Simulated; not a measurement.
With HSE06 (plane waves, PAW), SnS in the orthorhombic phase (Pnma; Sn on 4c, S on 4c) relaxes to a = 8.622 Å, b = 3.941 Å, c = 5.912 Å. Sn has 3 nearest neighbours from 2.64 Å (trigonal pyramidal); S has 3 nearest neighbours from 2.64 Å (trigonal pyramidal).

It is gapped at this level: 0.85 eV (indirect). Gap from HSE06 with spin–orbit coupling: 0.84 eV (at the special points and the edges found without it).

An equation-of-state fit gives a bulk modulus of 20.2 GPa. Bader charges are Sn +1.04, S -1.04 e.

Measured, for comparison: gap (eV) 1.08 [compiled measured gap; temperature not stated; as given in Manish Kothakonda, Aaron D. Kaplan, Eric B. Isaacs et al., ACS Materials Au (2022), arXiv:2208.02841] against 0.85 (0.84 with spin–orbit coupling). The calculation is for a static lattice.

The cell was relaxed with HSE06 under the symmetry of its start. The volume moved by 49 % from the start of the relaxation. The hybrid was solved on a coarse mesh, the path and, where they were found, the r²SCAN edge points; its band edges are the extreme levels among these. Scalar-relativistic: spin–orbit coupling is off unless named, which matters more the heavier the elements.

Potentials: the later of the program's two PAW sets.
